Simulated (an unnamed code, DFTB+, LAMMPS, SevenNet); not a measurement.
## Ladder of methods for the equilibrium lattice constant a of rhombohedral A7 Bi

Reference value: 4.533 Å (measured, low temperature, zero-point motion not removed, hexagonal setting; as tabulated in Arnaud et al. (2016), arXiv:1602.08959).

**Question.** What do MEAM Bi.meam, GFN2-xTB as cut by DFTB+, SevenNet-0, LDA, PBE, PBE-D4, r²SCAN-D4, r²SCANh, Hartree–Fock give, and how far is each from the reference?

**Answer.** 
```json
[
 {"level (code)": "MEAM Bi.meam (LAMMPS)", "value (Å)": "4.591", "difference (%)": "+1.28"},
 {"level (code)": "GFN2-xTB as cut by DFTB+", "value (Å)": "4.365", "difference (%)": "-3.71"},
 {"level (code)": "SevenNet-0", "value (Å)": "4.609", "difference (%)": "+1.68"},
 {"level (code)": "LDA (unnamed code)", "value (Å)": "4.492", "difference (%)": "-0.90"},
 {"level (code)": "PBE (unnamed code)", "value (Å)": "4.580", "difference (%)": "+1.04"},
 {"level (code)": "PBE-D4 (unnamed code)", "value (Å)": "4.531", "difference (%)": "-0.04"},
 {"level (code)": "r²SCAN-D4 (unnamed code)", "value (Å)": "4.520", "difference (%)": "-0.29"},
 {"level (code)": "r²SCANh (unnamed code)", "value (Å)": "4.507", "difference (%)": "-0.57"},
 {"level (code)": "Hartree–Fock (unnamed code)", "value (Å)": "4.399", "difference (%)": "-2.96"}
]
```

Once the reference is moved by up to 0.33 % (a margin picked here for doubts on the reference and the settings, and for temperature and zero-point motion) and values within 0.10 % count as equal, the nearest can be PBE-D4 (-0.04 %) or r²SCAN-D4 (-0.29 %). Among them GFN2-xTB as cut by DFTB+ (-3.71 %) misses by most.

The measured value isn't corrected to a static lattice, so vibrations enter the comparison.  Density-functional levels without +SOC have no spin–orbit coupling. GFN2-xTB as cut by DFTB+: the method was fitted mainly to molecules. GFN2-xTB as cut by DFTB+: codes differ in how they cut the long-range tail of xTB's charge interaction in a crystal, so the value belongs to this code. LDA: LDA has no dispersion term either, though it tends to give short spacings of layers, chains or molecules. PBE, r²SCANh, Hartree–Fock: the cell comes from a level without a dispersion term, which matters for the spacing of layers, chains or molecules. Hartree–Fock: the layers have come apart (c is 22.72 Å, against 12.19 Å in PBE), so its a is that of nearly separate layers, and the difference in a alone hides how badly the crystal is described. Cutoffs and k meshes differ between the levels. The unnamed code's density-functional and Hartree–Fock values are scalar-relativistic unless marked +SOC, with PAW data made under PBE.

Empirical potentials (MEAM Bi.meam) are fitted to chosen data: where that held the value shown, agreement is built in, and what lay outside the fit can be far off. Machine-learned potentials (SevenNet-0) are trained on DFT data: a solid inside that data is no test of them.

Differences are worked out from the printed values.

The unnamed code is a program for electronic structure.
